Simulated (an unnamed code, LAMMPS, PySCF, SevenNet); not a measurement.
**Rock-salt LiF: properties by level of theory**

Reference values: lattice constant a 3.972 Å (measured, static lattice: zero-point anharmonic expansion removed, our sources range from 3.964 to 3.974; as tabulated in Mejia-Rodriguez and Trickey (2018), arXiv:1807.09216); bulk modulus 76.3 GPa (measured, 0 K value with the zero-point phonon effect removed; as tabulated in Mejia-Rodriguez and Trickey (2018), arXiv:1807.09216).

| level (code) | lattice constant a (Å) | bulk modulus B0 (GPa) |
|---|---|---|
| ionic model catlow1977 (shell model, LAMMPS) | 3.915 | 95.3 |
| ionic model joung2008 (rigid ions, set for SPC/E water, LAMMPS) | 4.286 | 126 |
| SevenNet-l3i5 | [?] | [?] |
| PBE (unnamed code) | 4.068 | 67.1 |
| B3LYP (VWN-RPA form) (unnamed code) | 4.024 | 73.5 |
| CCSD(T) (PySCF) | 4.013 | [?] |

**Question.** What belongs in the gaps?

**Answer.** 
- SevenNet-l3i5, lattice constant a (Å): 4.085
- SevenNet-l3i5, bulk modulus B0 (GPa): 59.3
- CCSD(T) (PySCF), bulk modulus B0 (GPa): 71.7

Differences from the reference values (errors of the level alone only where the reference is corrected to a static lattice):

| level | lattice constant a (%) | bulk modulus (%) |
|---|---|---|
| ionic model catlow1977 | -1.44 | +25 |
| ionic model joung2008 | +7.91 | +65 |
| SevenNet-l3i5 | +2.84 | -22 |
| PBE | +2.42 | -12.1 |
| B3LYP (VWN-RPA form) | +1.31 | -3.7 |
| CCSD(T) | +1.03 | -6.0 |

Nearest in both properties: CCSD(T) and B3LYP (VWN-RPA form). The rows don't rank these two: the CCSD(T) values, pieced together from several k-meshes and basis sets, are uncertain by at least 0.02 Å and 3 %, more than the two levels differ.

Empirical potentials (ionic model catlow1977, ionic model joung2008) are fitted to chosen data: where that held the value shown, agreement is built in, and what lay outside the fit can be far off. Machine-learned potentials (SevenNet-l3i5) are trained on DFT data: a solid inside that data is no test of them.

The unnamed code's density-functional and Hartree–Fock values are scalar-relativistic unless marked +SOC, with PAW data made under PBE.

Differences are worked out from the printed values.

The computed numbers hold no vibrational or temperature effects.

The unnamed code is a program for electronic structure.
